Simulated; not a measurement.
In PBE (plane waves, PAW), Zr in the hcp (Mg type) structure (P6_3/mmc) relaxes to a = 3.232 Å, c = 5.171 Å. Zr has 12 nearest neighbours from 3.19 Å (anticuboctahedral).

Electronic character: metallic (no gap).

An equation-of-state fit gives a bulk modulus of 93.0 GPa. The relaxed-ion elastic constants in GPa are C11 = 135, C12 = 72.6, C13 = 66.0, C33 = 164, C44 = 25.4. The elastic constants imply a Debye temperature near 256 K.

Measured, for comparison: V (Å³/atom) 23.18 [static lattice; 0 K; as given in K. Lejaeghere, V. Van Speybroeck, G. Van Oost et al., Critical reviews in solid state and materials sciences (2013), arXiv:1204.2733] against 23.38; B₀ (GPa) 95.9 [static lattice; 0 K; sources disagree; as given in Vázquez-Parga, Fernández-Martínez, Viñes, J. Chem. Theory Comput. (2023), doi:10.1021/acs.jctc.3c00612] against 93.0; C11 (GPa) 155 [0 K or low temperature; 4 K; as given in Emmanuel Clouet, Physical Review B (2012), arXiv:1210.1082] against 135. The calculation is for a static lattice.

The PBE relaxation kept the symmetry of its start. No spin polarisation was allowed. As this level gives no gap, shear constants depend on the k-mesh and smearing (Fermi–Dirac, 0.1 eV here). Axis ratios of metals converge slowly with the k-mesh, so a and c are less sure than the volume. Scalar-relativistic: spin–orbit coupling is off unless named, which matters more the heavier the elements.

Potentials: the later of the program's two PAW sets.
